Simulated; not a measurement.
# BeMgH2 (singlet): one geometry, many settings

Aim: run BeMgH2 (singlet) at one geometry under a spread of methods and options, and see what each costs and gives.

The runs use an electronic-structure code, Gaussian basis; the settings change from run to run.

23 further runs of the same task are left out: 3 for a known fault of the program, 9 that didn't finish, 11 set aside as unsound or not needed. Runs told in other sessions of the task aren't counted.

## (1) The geometry

The geometry is a PBE0/def2-TZVP stationary point (not a proven minimum) of the parent state, kept for this charge and spin.

4 atoms, charge 0, spin multiplicity 1.

Atoms are counted from 1 here; the program's logs count them from 0.

Bond lengths: Be1–H3 1.420 Å, Mg2–H3 2.008 Å, Mg2–H4 1.710 Å. Angles: H3–Mg2–H4 132.1°, Be1–H3–Mg2 95.7°.

## (2) MP2 on UHF/6-31G

Input file in.yaml:

```yaml
crystal:
  periodic: [false, false, false]
  atoms:
    - {symbol: Be, position_ang: [0.000000, -0.064014, 1.914191]}
    - {symbol: Mg, position_ang: [0.000000, -0.036767, -0.656886]}
    - {symbol: H, position_ang: [0.000000, 1.049072, 1.031751]}
    - {symbol: H, position_ang: [0.000000, 0.409865, -2.307047]}
basis:
  gaussian: {orbitals: 6-31G}
magnetization: {spin_polarized: true, initial_magnetization: 0}
correlation: {method: mp2, electrons: valence}
output: {forces: true}
```

Started as:

```bash
$ dft run in.yaml --threads 1 --pin off --events-out ev --progress --plain --max-ram 2393MiB
```

Standard output:

```text
Functional definition: HF
  name "HF"
  cite "Fock, Z. Phys. 61, 126 (1930) doi:10.1007/BF01340294"
  parent pbe
  exchange = exact_x
  correlation = 0
321 factors; integrals over basis functions are off by at most 2.2e-4 eV
mean field evaluation 1: about -5856.2883 eV, gradient 5.9e0 eV
mean field evaluation 2: about -5856.3096 eV, gradient 5.9e0 eV
mean field evaluation 4: about -5857.1525 eV, gradient 8.5e-1 eV
mean field evaluation 8: about -5857.2094 eV, gradient 4.3e-3 eV
mean field evaluation 16: about -5857.9025 eV, gradient 8.6e-1 eV
mean field evaluation 32: about -5857.8878 eV, gradient 8.6e-1 eV
mean field evaluation 64: about -5857.8878 eV, gradient 8.6e-1 eV
mean field -5857.92237791 eV, -215.2746767458 hartree, gradient 1.6e-6 eV, S^2 0.854164; 8 other end points of the search recorded, 0 dependent functions left out
1 core orbitals not correlated: weight in the atoms' cores, before any rotation towards them, 1.000 or more for the frozen orbitals, at most 0.000 for the correlated occupied ones
reference -5857.92237791 eV, -215.2746767458 hartree; 8, 8 occupied and 17, 17 virtual orbitals, 321 factors
second order -1.06880048 eV of doubles, -0.00000000 eV of singles
the calculation of the forces begins
Total energy: -5858.99117839 eV, -215.3139544391 hartree
Atom 0 at     0.000000    -0.064014     1.914191 Å, force    -0.000000    -0.243193    -0.118308 eV/Å
Atom 1 at     0.000000    -0.036767    -0.656886 Å, force    -0.000000    -0.328004     0.331513 eV/Å
Atom 2 at     0.000000     1.049072     1.031751 Å, force     0.000000     0.434119    -0.041299 eV/Å
Atom 3 at     0.000000     0.409865    -2.307047 Å, force     0.000000     0.137078    -0.171906 eV/Å
Dipole moment:    -0.000000     0.109418     0.135063 e Å
```

It took 0.42 s on 1 thread of Arm Neoverse V2, shared host.

From the report: ⟨S²⟩ of the determinant 0.854 (pure singlet: 0.00). The determinant of MP2 (⟨S²⟩ 0.85) is far from a pure spin state, so its energy mixes those of several spin states; that is harmless only where they are near-degenerate.

## (3) CISD/6-31G*

in.yaml, as its differences from that of step 2:

```diff
@@ -8,5 +8,4 @@
 basis:
-  gaussian: {orbitals: 6-31G}
-magnetization: {spin_polarized: true, initial_magnetization: 0}
-correlation: {method: mp2, electrons: valence}
+  gaussian: {orbitals: "6-31G*", fitting: {mean_field: def2-universal-jkfit}}
+correlation: {active_space: {ras: {orbitals: [3, 0, 29], electrons: 6, max_holes: 2, max_particles: 2}, fixed_orbitals: true}}
 output: {forces: true}
```

Launched as before.

Standard output (excerpt; [...] marks lines left out):

```text
Functional definition: HF
  name "HF"
  cite "Fock, Z. Phys. 61, 126 (1930) doi:10.1007/BF01340294"
  parent pbe
[...]
199 factors; integrals over basis functions are off by at most 3.7e-1 eV
[...]
mean field -5857.57746764 eV, -215.2620015273 hartree, gradient 2.9e-6 eV, S^2 0.000000; 0 other end points of the search recorded, 0 dependent functions left out
reference -5857.57746764 eV, -215.2620015273 hartree; 9, 9 occupied and 29, 29 virtual orbitals, 199 factors
state -5860.03697233 eV, -215.3523866573 hartree
[...]
Total energy: -5860.03697233 eV, -215.3523866573 hartree
Atom 0 at     0.000000    -0.064014     1.914191 Å, force    -0.000000    -0.641745    -0.714175 eV/Å
Atom 1 at     0.000000    -0.036767    -0.656886 Å, force    -0.000000    -0.227927     1.023042 eV/Å
Atom 2 at     0.000000     1.049072     1.031751 Å, force     0.000000     0.840150    -0.252643 eV/Å
Atom 3 at     0.000000     0.409865    -2.307047 Å, force     0.000000     0.029522    -0.056225 eV/Å
Dipole moment:    -0.000000     0.305146     0.086989 e Å
```

Run time: 0.51 s. Hardware: 1 thread of Arm Neoverse V2, shared host.

From the report: 6,100 determinants.

## (4) CASCI(4,4)/6-31G

Input file in.yaml:

```yaml
crystal:
  periodic: [false, false, false]
  atoms:
    - {symbol: Be, position_ang: [0.000000, -0.064014, 1.914191]}
    - {symbol: Mg, position_ang: [0.000000, -0.036767, -0.656886]}
    - {symbol: H, position_ang: [0.000000, 1.049072, 1.031751]}
    - {symbol: H, position_ang: [0.000000, 0.409865, -2.307047]}
basis:
  gaussian: {orbitals: 6-31G, fitting: {mean_field: def2-universal-jkfit}}
hamiltonian: {pseudopotentials: {relativity: none}}
correlation: {active_space: {window: {electrons: 4, orbitals: 4}, fixed_orbitals: true, states: [{multiplicity: 1, weights: [0.5, 1, 1]}, {multiplicity: 3, weights: [1]}], root: 0}}
scf: {lower_state_search: off}
output: {forces: true}
```

The command is unchanged.

Standard output (excerpt; [...] marks lines left out):

```text
Functional definition: HF
  name "HF"
  cite "Fock, Z. Phys. 61, 126 (1930) doi:10.1007/BF01340294"
  parent pbe
[...]
199 factors; integrals over basis functions are off by at most 1.3e-1 eV
[...]
mean field -5857.21055357 eV, -215.2485176837 hartree, gradient 2.0e-6 eV, S^2 0.000000; 0 other end points of the search recorded, 0 dependent functions left out
reference -5857.21055357 eV, -215.2485176837 hartree; 9, 9 occupied and 17, 17 virtual orbitals, 199 factors
state -5857.61983372 eV, -215.2635584519 hartree
state -5855.19278319 eV, -215.1743659899 hartree
state -5855.10764453 eV, -215.1712372018 hartree
state -5857.54804848 eV, -215.2609203928 hartree
[...]
Total energy: -5857.61983372 eV, -215.2635584519 hartree
Atom 0 at     0.000000    -0.064014     1.914191 Å, force     0.000000    -0.389627    -0.528102 eV/Å
Atom 1 at     0.000000    -0.036767    -0.656886 Å, force    -0.000000    -0.421340     0.559383 eV/Å
Atom 2 at     0.000000     1.049072     1.031751 Å, force    -0.000000     0.696598    -0.022851 eV/Å
Atom 3 at     0.000000     0.409865    -2.307047 Å, force    -0.000000     0.114369    -0.008431 eV/Å
Dipole moment:    -0.000000     0.329910     0.201126 e Å
Checks for a lower state left out: starts, cluster_reference, orbital_swaps, neighbouring_geometries, increment
```

Wall time 0.09 s (1 thread of Arm Neoverse V2, shared host).

From the report: 18 determinants; active occupations (of the averaged states) 2.00, 1.10, 0.62, 0.29.

## (5) NEVPT4(SD)(6,3)/6-31G

Input file in.yaml:

```yaml
crystal:
  periodic: [false, false, false]
  atoms:
    - {symbol: Be, position_ang: [0.000000, -0.064014, 1.914191]}
    - {symbol: Mg, position_ang: [0.000000, -0.036767, -0.656886]}
    - {symbol: H, position_ang: [0.000000, 1.049072, 1.031751]}
    - {symbol: H, position_ang: [0.000000, 0.409865, -2.307047]}
basis:
  gaussian: {orbitals: 6-31G}
correlation: {method: fic_nevpt4_sd, electrons: valence, active_space: {window: {electrons: 6, orbitals: 3}}}
scf: {lower_state_search: full}
```

Launched as before.

Standard output:

```text
Functional definition: HF
  name "HF"
  cite "Fock, Z. Phys. 61, 126 (1930) doi:10.1007/BF01340294"
  parent pbe
  exchange = exact_x
  correlation = 0
321 factors; integrals over basis functions are off by at most 2.2e-4 eV
mean field evaluation 1: about -5856.2883 eV, gradient 8.3e0 eV
mean field evaluation 2: about -5856.3096 eV, gradient 8.3e0 eV
mean field evaluation 4: about -5857.1525 eV, gradient 1.2e0 eV
mean field evaluation 8: about -5857.2094 eV, gradient 3.3e-3 eV
mean field -5857.20943694 eV, -215.2484766482 hartree, gradient 8.3e-7 eV, S^2 0.000000; 0 other end points of the search recorded, 0 dependent functions left out; unrestricted orbitals would lower it
reference -5857.20943694 eV, -215.2484766482 hartree; 9, 9 occupied and 17, 17 virtual orbitals, 321 factors
state -5857.20943694 eV, -215.2484766482 hartree
state -5857.20943694 eV, -215.2484766482 hartree; corrected -5859.12528819 eV, -215.3188828834 hartree
Total energy: -5859.12528819 eV, -215.3188828834 hartree
```

Wall time 0.3 s (1 thread of Arm Neoverse V2, shared host).

From the report: 1 determinant; active occupations 2.00, 2.00, 2.00.

## (6) CCSDT(Q)/B on UHF/6-31G

in.yaml, as its differences from that of step 5:

```diff
@@ -9,3 +9,4 @@
   gaussian: {orbitals: 6-31G}
-correlation: {method: fic_nevpt4_sd, electrons: valence, active_space: {window: {electrons: 6, orbitals: 3}}}
-scf: {lower_state_search: full}
+magnetization: {spin_polarized: true, initial_magnetization: 0}
+correlation: {method: ccsdt_q_b, electrons: outside_noble_gas}
+scf: {omitted_lower_state_checks: [cluster_reference]}
```

The command is unchanged.

Standard output (excerpt; [...] marks lines left out):

```text
Functional definition: HF
  name "HF"
  cite "Fock, Z. Phys. 61, 126 (1930) doi:10.1007/BF01340294"
  parent pbe
[...]
559 factors; integrals over basis functions are off by at most 1.9e-7 eV
[...]
mean field -5857.92251223 eV, -215.2746816821 hartree, gradient 1.6e-6 eV, S^2 0.854165; 8 other end points of the search recorded, 0 dependent functions left out
6 core orbitals not correlated: weight in the atoms' cores, before any rotation towards them, 1.000 or more for the frozen orbitals, at most 0.000 for the correlated occupied ones
reference -5857.92251223 eV, -215.2746816821 hartree; 3, 3 occupied and 17, 17 virtual orbitals, 559 factors
second order -0.96446781 eV of doubles, -0.00000000 eV of singles
cycle   1  -1.25299333 eV  change   -2.9e-1 eV  update   6.2e-2
[...]
cycle  43  -1.55009275 eV  change    2.4e-7 eV  update   2.3e-7
perturbative correction -0.00382702 eV, -0.0001406405 hartree
Total energy: -5859.47643201 eV, -215.3317871807 hartree
Checks for a lower state left out: cluster_reference
```

Wall time 2.6 s (1 thread of Arm Neoverse V2, shared host).

From the report: ⟨S²⟩ of the determinant 0.854 (pure singlet: 0.00); correlation -1.5539 eV; T1 0.125; largest double amplitude 0.32. The determinant of CCSDT(Q)/B (⟨S²⟩ 0.85) is far from a pure spin state, so its energy mixes those of several spin states; high orders of coupled cluster remove much of that, low ones don't.

## (7) MRCISD+Q(relaxed)(6,3)/6-31G

in.yaml, as its differences from that of step 6:

```diff
@@ -9,4 +9,3 @@
   gaussian: {orbitals: 6-31G}
-magnetization: {spin_polarized: true, initial_magnetization: 0}
-correlation: {method: ccsdt_q_b, electrons: outside_noble_gas}
-scf: {omitted_lower_state_checks: [cluster_reference]}
+correlation: {method: fic_mrcisd_q_relaxed, electrons: valence, active_space: {window: {electrons: 6, orbitals: 3}}}
+accuracy: high
```

Same command.

Standard output (excerpt; [...] marks lines left out):

```text
Functional definition: HF
  name "HF"
  cite "Fock, Z. Phys. 61, 126 (1930) doi:10.1007/BF01340294"
  parent pbe
[...]
600 factors; integrals over basis functions are off by at most 3.1e-9 eV
[...]
mean field -5857.20956699 eV, -215.2484814275 hartree, gradient 1.0e-8 eV, S^2 0.000000; 0 other end points of the search recorded, 0 dependent functions left out; unrestricted orbitals would lower it
reference -5857.20956699 eV, -215.2484814275 hartree; 9, 9 occupied and 17, 17 virtual orbitals, 600 factors
state -5857.20956699 eV, -215.2484814275 hartree
contracted CI cycle   1: correlation 0.00000000 eV, 0.0000000000 hartree, residual 8.75e0 eV
contracted CI cycle   2: correlation -1.87791773 eV, -0.0690122035 hartree, residual 3.19e0 eV
contracted CI cycle   3: correlation -2.06561931 eV, -0.0759101096 hartree, residual 1.53e0 eV
[...]
contracted CI cycle  11: correlation -2.12813774 eV, -0.0782076194 hartree, residual 3.76e-3 eV
contracted CI cycle  12: correlation -2.12813799 eV, -0.0782076285 hartree, residual 1.62e-3 eV
contracted CI cycle  13: correlation -2.12813803 eV, -0.0782076300 hartree, residual 7.00e-4 eV
contracted CI cycle  14: correlation -2.12813803 eV, -0.0782076303 hartree, residual 3.21e-4 eV
contracted CI cycle  15: correlation -2.12813804 eV, -0.0782076304 hartree, residual 1.72e-4 eV
contracted CI cycle  16: correlation -2.12813804 eV, -0.0782076304 hartree, residual 8.20e-5 eV
contracted CI cycle  17: correlation -2.12813804 eV, -0.0782076304 hartree, residual 3.89e-5 eV
contracted CI cycle  18: correlation -2.12813804 eV, -0.0782076304 hartree, residual 1.82e-5 eV
contracted CI cycle  19: correlation -2.12813804 eV, -0.0782076304 hartree, residual 8.83e-6 eV
state -5857.20956699 eV, -215.2484814275 hartree; corrected -5859.63261465 eV, -215.3375267866 hartree
Total energy: -5859.63261465 eV, -215.3375267866 hartree
```

It took 0.6 s on 1 thread of Arm Neoverse V2, shared host.

From the report: 1 determinant; active occupations 2.00, 2.00, 2.00.

## (8) CCSD(T)/STO-3G

in.yaml, as its differences from that of step 7:

```diff
@@ -8,4 +8,5 @@
 basis:
-  gaussian: {orbitals: 6-31G}
-correlation: {method: fic_mrcisd_q_relaxed, electrons: valence, active_space: {window: {electrons: 6, orbitals: 3}}}
-accuracy: high
+  gaussian: {orbitals: STO-3G}
+magnetization: {spin_polarized: false}
+hamiltonian: {xc: {name: PBE0}}
+correlation: {method: ccsd_t, electrons: valence}
```

Launched as before.

Standard output (excerpt; [...] marks lines left out):

```text
Functional definition: PBE0
  name "PBE0"
  cite "Adamo & Barone, J. Chem. Phys. 110, 6158 (1999) doi:10.1063/1.478522"
  cite "Perdew, Burke & Ernzerhof, Phys. Rev. Lett. 77, 3865 (1996) doi:10.1103/PhysRevLett.77.3865"
  parent pbe
[...]
165 factors; integrals over basis functions are off by at most 1.7e-3 eV
[...]
a density is far from that of the atoms, so the factors are made again for it
181 factors; integrals over basis functions are off by at most 3.2e-5 eV
[...]
mean field -5795.96630874 eV, -212.9978331993 hartree, gradient 2.6e-6 eV, S^2 0.000000; 1 other end points of the search recorded, 0 dependent functions left out; unrestricted orbitals would lower it
unrestricted determinant -5784.17338684 eV, -212.5644513127 hartree, S^2 0.8660
1 core orbitals not correlated: weight in the atoms' cores, before any rotation towards them, 1.000 or more for the frozen orbitals, at most 0.000 for the correlated occupied ones
reference -5783.04727474 eV, -212.5230674564 hartree; 8, 8 occupied and 7, 7 virtual orbitals, 181 factors
second order -1.90396134 eV of doubles, -0.20638990 eV of singles
cycle   1  -2.36640150 eV  change   -2.7e-1 eV  update   8.6e-2
[...]
cycle  13  -2.80157441 eV  change   -1.9e-5 eV  update   1.7e-5
perturbative correction -0.07244755 eV, -0.0026623982 hartree
Total energy: -5785.92129670 eV, -212.6286858153 hartree
```

Wall time 0.96 s (1 thread of Arm Neoverse V2, shared host).

From the report: correlation -2.8740 eV; T1 0.046; largest double amplitude 0.24. The orbitals are Kohn-Sham ones, so correlation energy and T1 don't compare with those on Hartree-Fock orbitals.

## (9) CCSD on RHF/6-31G*

in.yaml, as its differences from that of step 8:

```diff
@@ -8,5 +8,5 @@
 basis:
-  gaussian: {orbitals: STO-3G}
+  gaussian: {orbitals: "6-31G*"}
 magnetization: {spin_polarized: false}
-hamiltonian: {xc: {name: PBE0}}
-correlation: {method: ccsd_t, electrons: valence}
+correlation: {method: ccsd, electrons: outside_noble_gas}
+output: {forces: true}
```

Launched as before.

Standard output (excerpt; [...] marks lines left out):

```text
Functional definition: HF
  name "HF"
  cite "Fock, Z. Phys. 61, 126 (1930) doi:10.1007/BF01340294"
  parent pbe
[...]
340 factors; integrals over basis functions are off by at most 7.2e-4 eV
[...]
mean field -5857.57653375 eV, -215.2619672074 hartree, gradient 2.9e-6 eV, S^2 0.000000; 1 other end points of the search recorded, 0 dependent functions left out; unrestricted orbitals would lower it
determinant -5857.57653375 eV, -215.2619672074 hartree, with singles and doubles -5860.22791856 eV, -215.3594038019 hartree
determinant -5854.57188449 eV, -215.1515483836 hartree, with singles and doubles -5857.42350571 eV, -215.2563435307 hartree
6 core orbitals not correlated: weight in the atoms' cores, before any rotation towards them, 1.000 or more for the frozen orbitals, at most 0.000 for the correlated occupied ones
reference -5857.57653375 eV, -215.2619672074 hartree; 3, 3 occupied and 29, 29 virtual orbitals, 340 factors
second order -1.81566169 eV of doubles, -0.00000000 eV of singles
cycle   1  -2.61053383 eV  change   -4.6e-2 eV  update   2.8e-2
[...]
cycle  14  -2.63682457 eV  change    4.4e-7 eV  update   9.8e-7
[...]
Total energy: -5860.21335832 eV, -215.3588687231 hartree
Atom 0 at     0.000000    -0.064014     1.914191 Å, force    -0.000000    -0.615591    -0.635319 eV/Å
Atom 1 at     0.000000    -0.036767    -0.656886 Å, force     0.000000    -0.213471     1.005277 eV/Å
Atom 2 at     0.000000     1.049072     1.031751 Å, force     0.000000     0.786767    -0.275398 eV/Å
Atom 3 at     0.000000     0.409865    -2.307047 Å, force     0.000000     0.042294    -0.094559 eV/Å
Dipole moment:     0.000000     0.275946     0.066895 e Å
```

Run time: 0.63 s. Hardware: 1 thread of Arm Neoverse V2, shared host.

From the report: correlation -2.6368 eV; T1 0.033; largest double amplitude 0.26.

## (10) HF/STO-3G

in.yaml, as its differences from that of step 9:

```diff
@@ -8,5 +8,6 @@
 basis:
-  gaussian: {orbitals: "6-31G*"}
-magnetization: {spin_polarized: false}
-correlation: {method: ccsd, electrons: outside_noble_gas}
-output: {forces: true}
+  gaussian: {orbitals: STO-3G}
+magnetization: {spin_polarized: true, initial_magnetization: 0}
+hamiltonian: {xc: hf}
+scf: {lower_state_search: full}
+output: {orbitals: {seedname: orbitals}}
```

The command is unchanged.

Standard output (excerpt; [...] marks lines left out):

```text
Functional definition: HF
  name "HF"
  cite "Fock, Z. Phys. 61, 126 (1930) doi:10.1007/BF01340294"
  parent pbe
[...]
165 factors; integrals over basis functions are off by at most 1.7e-3 eV
[...]
mean field -5784.17307142 eV, -212.5644397215 hartree, gradient 2.6e-5 eV, S^2 0.865940; 4 other end points of the search recorded, 0 dependent functions left out
reference -5784.17307142 eV, -212.5644397215 hartree; 9, 9 occupied and 7, 7 virtual orbitals, 165 factors
Total energy: -5784.17307142 eV, -212.5644397215 hartree
```

Wall time 0.15 s (1 thread of Arm Neoverse V2, shared host).

From the report: ⟨S²⟩ of the determinant 0.866 (pure singlet: 0.00). The determinant of HF (⟨S²⟩ 0.87) is far from a pure spin state, so its energy mixes those of several spin states; that is harmless only where they are near-degenerate.

## (11) All runs side by side

Where basis and cores are those of an earlier FCI/6-31G run (-5859.4786 eV), and the records show the same count of frozen orbitals and kind of state, the miss against it is given; a blank cell means that this couldn't be shown.

| level | correlated | functions | energy (eV) | from FCI (meV) | time |
| --- | --- | --- | --- | --- | --- |
| MP2 on UHF/6-31G | valence | 26 | -5858.9912 |  | 0.42 s |
| CISD/6-31G* | outside noble gas | 38 | -5860.0370 |  | 0.51 s |
| CASCI(4,4)/6-31G (lowest root of an average) |  | 26 | -5857.6198 |  | 0.09 s |
| NEVPT4(SD)(6,3)/6-31G | valence | 26 | -5859.1253 |  | 0.3 s |
| CCSDT(Q)/B on UHF/6-31G | outside noble gas | 26 | -5859.4764 | 2.1 | 2.6 s |
| MRCISD+Q(relaxed)(6,3)/6-31G | valence | 26 | -5859.6326 |  | 0.6 s |
| CCSD(T)/STO-3G (on PBE0 orbitals) | valence | 16 | -5785.9213 |  | 0.96 s |
| CCSD on RHF/6-31G* | outside noble gas | 38 | -5860.2134 |  | 0.63 s |
| HF/STO-3G |  | 16 | -5784.1731 |  | 0.15 s |

## (12) Summary of results

| quantity | value |
| --- | --- |
| runs | 9 |
| quickest | CASCI(4,4)/6-31G (lowest root of an average), 0.09 s |
| slowest | CCSDT(Q)/B on UHF/6-31G, 2.6 s |

What this shows: Total energies in different bases, with other cores or another treatment of relativity can't be set against each other. CCSDT(Q)/B on UHF/6-31G took 29 times as long as CASCI(4,4)/6-31G (lowest root of an average); the jobs differ in more than the method.
